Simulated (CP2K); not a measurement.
**revPBE-D3(BJ)/TZV2P-MOLOPT-PBE-GTH (core potential) run of C2H5F (SMILES CCF)**

What is the energy change on altering one bond length of C2H5F at revPBE-D3(BJ)/TZV2P-MOLOPT-PBE-GTH (core potential)? 

The calculation is run with CP2K 2026.2.

**Measured values to compare with.**

NIST CCCBDB quotes, for the gas: dipole moment 1.96 D.

How close the calculation comes is told below.

## (1) The system as given

The species is C2H5F (8 atoms), meant as a singlet with charge 0. SMILES: `CCF`. The coordinates come from a PBE0-D4/def2-TZVP relaxation.

Bond lengths: C1–C2 1.504 Å, C2–F3 1.386 Å, C1–H4 1.093 Å, C1–H5 1.092 Å, C1–H6 1.091 Å, C2–H7 1.094 Å, C2–H8 1.094 Å. Some angles: C1–C2–F3 110.1°, C1–C2–H7 111.6°, C1–C2–H8 111.6°, F3–C2–H7 107.4°, F3–C2–H8 107.4°, C2–C1–H4 109.9°, C2–C1–H5 110.8°, C2–C1–H6 110.8°, H7–C2–H8 108.6°, H4–C1–H5 108.4°.

## (2) The energy at revPBE-D3(BJ)/TZV2P-MOLOPT-PBE-GTH (core potential)

The input, gas.inp:

```
&GLOBAL
  PROJECT_NAME gas
  RUN_TYPE ENERGY
  PRINT_LEVEL MEDIUM
&END GLOBAL

&FORCE_EVAL
  METHOD QUICKSTEP
  &DFT
    BASIS_SET_FILE_NAME BASIS_MOLOPT_UZH
    POTENTIAL_FILE_NAME POTENTIAL_UZH
    &QS
      METHOD GPW
      EPS_DEFAULT 1.0E-10
    &END QS
    &MGRID
      CUTOFF 400
      REL_CUTOFF 50
      NGRIDS 4
    &END MGRID
    &POISSON
      PERIODIC NONE
      POISSON_SOLVER WAVELET
    &END POISSON
    &SCF
      SCF_GUESS ATOMIC
      EPS_SCF 1.0E-06
      MAX_SCF 100
      ADDED_MOS 3
      &DIAGONALIZATION
        ALGORITHM STANDARD
      &END DIAGONALIZATION
      &MIXING
        METHOD DIRECT_P_MIXING
        ALPHA 0.4
      &END MIXING
    &END SCF
    &XC
      &XC_FUNCTIONAL
        &PBE
          PARAMETRIZATION REVPBE
        &END PBE
      &END XC_FUNCTIONAL
      &VDW_POTENTIAL
        POTENTIAL_TYPE PAIR_POTENTIAL
        &PAIR_POTENTIAL
          TYPE DFTD3(BJ)
          PARAMETER_FILE_NAME dftd3.dat
          REFERENCE_FUNCTIONAL revPBE
          R_CUTOFF 15
        &END PAIR_POTENTIAL
      &END VDW_POTENTIAL
    &END XC
    &PRINT
      &MOMENTS
        PERIODIC F
        REFERENCE COM
        MAX_MOMENT 1
      &END MOMENTS
      &MO ON
        ENERGIES T
        OCCUPATION_NUMBERS T
        NDIGITS 6
        &EACH
          QS_SCF 0
        &END EACH
        ADD_LAST NUMERIC
      &END MO
      &HIRSHFELD OFF
      &END HIRSHFELD
    &END PRINT
  &END DFT
  &SUBSYS
    &CELL
      ABC 13.1 13.1 13.1
      PERIODIC NONE
    &END CELL
    &COORD
      C     -0.431700     0.566900    -0.264600
      C      0.378400    -0.599100     0.230500
      F      1.663300    -0.186400     0.546500
      H     -1.443900     0.237400    -0.512600
      H      0.018600     0.998500    -1.160400
      H     -0.500300     1.343000     0.499800
      H      0.464000    -1.381500    -0.529800
      H     -0.056300    -1.036000     1.134800
    &END COORD
    &TOPOLOGY
      &CENTER_COORDINATES
      &END CENTER_COORDINATES
    &END TOPOLOGY
    &KIND C
      BASIS_SET TZV2P-MOLOPT-PBE-GTH-q4
      POTENTIAL GTH-PBE-q4
    &END KIND
    &KIND F
      BASIS_SET TZV2P-MOLOPT-PBE-GTH-q7
      POTENTIAL GTH-PBE-q7
    &END KIND
    &KIND H
      BASIS_SET TZV2P-MOLOPT-PBE-GTH-q1
      POTENTIAL GTH-PBE-q1
    &END KIND
  &END SUBSYS
&END FORCE_EVAL
```

On the command line:

```console
OMP_NUM_THREADS=1 cp2k.psmp -i gas.inp > gas.out 2>&1
```

What it wrote:

```text
CP2K| version string:                                       CP2K version 2026.2
[...]
 GLOBAL| Method name                                                        CP2K
[...]
 GLOBAL| Run type                                                         ENERGY
[...]
 DFT| Spin restricted Kohn-Sham (RKS) calculation                            RKS
 DFT| Multiplicity                                                             1
[...]
 DFT| Charge                                                                   0
[...]
 FUNCTIONAL| PBE:
[...]
 QS| Method:                                                                 GPW
[...]
 QS| Density cutoff [a.u.]:                                                200.0
[...]
 QS| Relative density cutoff [a.u.]:                                        25.0
[...]
                             - Atoms:                                          8
[...]
                             - Spherical basis functions:                    157
[...]
 Number of electrons:                                                         20
[...]
     1 P_Mix/Diag. 0.40E+00    4.2     0.78906067       -38.2865135068 -3.83E+01
[...]
    14 DIIS/Diag.  0.23E-06    3.6     0.00000030       -38.6591306746 -1.23E-12
  *** SCF run converged in    14 steps ***
[...]
  Overlap energy of the core charge distribution:               0.00000150347010
  Self energy of the core charge distribution:                -98.04822807707438
  Core Hamiltonian energy:                                     29.11806552261173
  Hartree energy:                                              40.31642492476598
  Exchange-correlation energy:                                -10.03580601945857
  Dispersion energy:                                           -0.00958852890221
  Total energy:                                               -38.65913067458735
[...]
                     Mulliken Population Analysis
 #  Atom  Element  Kind  Atomic population                           Net charge
       1     C        1          3.860942                              0.139058
       2     C        1          3.584967                              0.415033
       3     F        2          7.321686                             -0.321686
       4     H        3          1.056598                             -0.056598
       5     H        3          1.043774                             -0.043774
       6     H        3          1.043597                             -0.043597
       7     H        3          1.044183                             -0.044183
       8     H        3          1.044253                             -0.044253
 # Total charge                             20.000000                  0.000000
[...]
  Dipole moment [Debye]
    X= -0.1737141E+01 Y= -0.3311439E+00 Z= -0.4740897E+00  Total=      1.8308680
 ENERGY| Total FORCE_EVAL ( QS ) energy [hartree]            -38.659130674587352
[...]
```

It took 53 s on 1 thread of Arm Neoverse V1, shared host; peak memory 1.4 GiB.

## (3) The distorted shape, same level

The input, calc.inp:

```
&GLOBAL
  PROJECT_NAME calc
  RUN_TYPE ENERGY
  PRINT_LEVEL MEDIUM
&END GLOBAL

&FORCE_EVAL
  METHOD QS
  &DFT
    BASIS_SET_FILE_NAME BASIS_MOLOPT_UZH
    POTENTIAL_FILE_NAME POTENTIAL_UZH
    CHARGE 0
    MULTIPLICITY 1
    &QS
      METHOD GPW
      EPS_DEFAULT 1.0E-10
    &END QS
    &MGRID
      CUTOFF 400
      REL_CUTOFF 50
      NGRIDS 4
    &END MGRID
    &POISSON
      PERIODIC NONE
      POISSON_SOLVER WAVELET
    &END POISSON
    &SCF
      SCF_GUESS ATOMIC
      EPS_SCF 1.0E-06
      MAX_SCF 100
      ADDED_MOS 3
      &DIAGONALIZATION
        ALGORITHM STANDARD
      &END DIAGONALIZATION
      &MIXING
        METHOD BROYDEN_MIXING
        ALPHA 0.2
        NBUFFER 8
      &END MIXING
    &END SCF
    &XC
      &XC_FUNCTIONAL
        &PBE
          PARAMETRIZATION REVPBE
        &END PBE
      &END XC_FUNCTIONAL
      &VDW_POTENTIAL
        POTENTIAL_TYPE PAIR_POTENTIAL
        &PAIR_POTENTIAL
          TYPE DFTD3(BJ)
          PARAMETER_FILE_NAME dftd3.dat
          REFERENCE_FUNCTIONAL revPBE
          R_CUTOFF 15
        &END PAIR_POTENTIAL
      &END VDW_POTENTIAL
    &END XC
    &PRINT
      &MOMENTS
        PERIODIC F
        REFERENCE COM
        MAX_MOMENT 1
      &END MOMENTS
      &MO ON
        ENERGIES T
        OCCUPATION_NUMBERS T
        NDIGITS 6
        &EACH
          QS_SCF 0
        &END EACH
        ADD_LAST NUMERIC
      &END MO
      &HIRSHFELD OFF
      &END HIRSHFELD
    &END PRINT
  &END DFT
  &SUBSYS
    &CELL
      ABC [angstrom] 13.1 13.1 13.1
      PERIODIC NONE
    &END CELL
    &COORD
      C     -0.656833     0.351117     0.183265
      C      0.153267    -0.814883     0.678365
      F      1.438167    -0.402183     0.994365
      H     -1.669033     0.021617    -0.064735
      H      0.018600     0.998500    -1.160400
      H     -0.725433     1.127217     0.947665
      H      0.238867    -1.597283    -0.081935
      H     -0.281433    -1.251783     1.582665
    &END COORD
    &TOPOLOGY
      &CENTER_COORDINATES
      &END CENTER_COORDINATES
    &END TOPOLOGY
    &KIND C
      BASIS_SET TZV2P-MOLOPT-PBE-GTH-q4
      POTENTIAL GTH-PBE-q4
    &END KIND
    &KIND F
      BASIS_SET TZV2P-MOLOPT-PBE-GTH-q7
      POTENTIAL GTH-PBE-q7
    &END KIND
    &KIND H
      BASIS_SET TZV2P-MOLOPT-PBE-GTH-q1
      POTENTIAL GTH-PBE-q1
    &END KIND
  &END SUBSYS
&END FORCE_EVAL
```

On the command line:

```console
OMP_NUM_THREADS=1 cp2k.psmp -i calc.inp -o calc.out
```

What it wrote (excerpt; [...] marks lines left out):

```text
CP2K| version string:                                       CP2K version 2026.2
[...]
 GLOBAL| Method name                                                        CP2K
[...]
 GLOBAL| Run type                                                         ENERGY
[...]
 DFT| Spin restricted Kohn-Sham (RKS) calculation                            RKS
 DFT| Multiplicity                                                             1
[...]
 DFT| Charge                                                                   0
[...]
 FUNCTIONAL| PBE:
[...]
 QS| Method:                                                                 GPW
[...]
 QS| Density cutoff [a.u.]:                                                200.0
[...]
 QS| Relative density cutoff [a.u.]:                                        25.0
[...]
                             - Atoms:                                          8
[...]
                             - Spherical basis functions:                    157
[...]
 Number of electrons:                                                         20
[...]
     1 NoMix/Diag. 0.20E+00    4.2     0.77633231       -38.2109549053 -3.82E+01
[...]
    28 Broy./Diag. 0.20E+00    4.4     0.00000081       -38.5893783730  8.72E-07
  *** SCF run converged in    28 steps ***
[...]
  Overlap energy of the core charge distribution:               0.00000119513432
  Self energy of the core charge distribution:                -98.04822807707438
  Core Hamiltonian energy:                                     28.79891752981018
  Hartree energy:                                              40.57521620752381
  Exchange-correlation energy:                                 -9.90454195084745
  Dispersion energy:                                           -0.01074327753783
  Total energy:                                               -38.58937837299136
[...]
                     Mulliken Population Analysis
 #  Atom  Element  Kind  Atomic population                           Net charge
       1     C        1          3.909252                              0.090748
       2     C        1          3.637285                              0.362715
       3     F        2          7.311824                             -0.311824
[...]
  Dipole moment [Debye]
    X= -0.1852567E+01 Y= -0.6432682E+00 Z= -0.9513231E-03  Total=      1.9610710
 ENERGY| Total FORCE_EVAL ( QS ) energy [hartree]            -38.589378372991355
[...]
```

Run time: 2.1 min. Hardware: 1 thread of Arm Neoverse V1, shared host; peak memory 2.7 GiB.

## (4) Results

Level: revPBE-D3(BJ)/TZV2P-MOLOPT-PBE-GTH (core potential).

| quantity | value |
| --- | --- |
| first shape: total energy | -38.65913 Eh |
| first shape: dipole moment | 1.83 D |
| first shape: HOMO energy | -7.61 eV |
| first shape: LUMO energy | 1.51 eV |
| first shape: HOMO–LUMO gap | 9.12 eV |
| first shape: dispersion energy | -25.17 kJ/mol |
| distorted shape: total energy | -38.58938 Eh |
| distorted shape: dipole moment | 1.96 D |
| distorted shape: HOMO energy | -7.39 eV |
| distorted shape: LUMO energy | -1.13 eV |
| distorted shape: HOMO–LUMO gap | 6.26 eV |
| distorted shape: dispersion energy | -28.21 kJ/mol |
| energy change with the C1–H5 bond stretched from 1.092 to 1.637 Å | 1.898 eV |

With the C1–H5 bond stretched from 1.092 to 1.637 Å the energy rises by 1.90 eV (44 kcal/mol). The first shape isn't relaxed at this level, so the change isn't measured from a minimum. Experiment gives 1.96 D for the dipole moment (NIST CCCBDB), so the computed value is 0.13 D (7 %) too low.
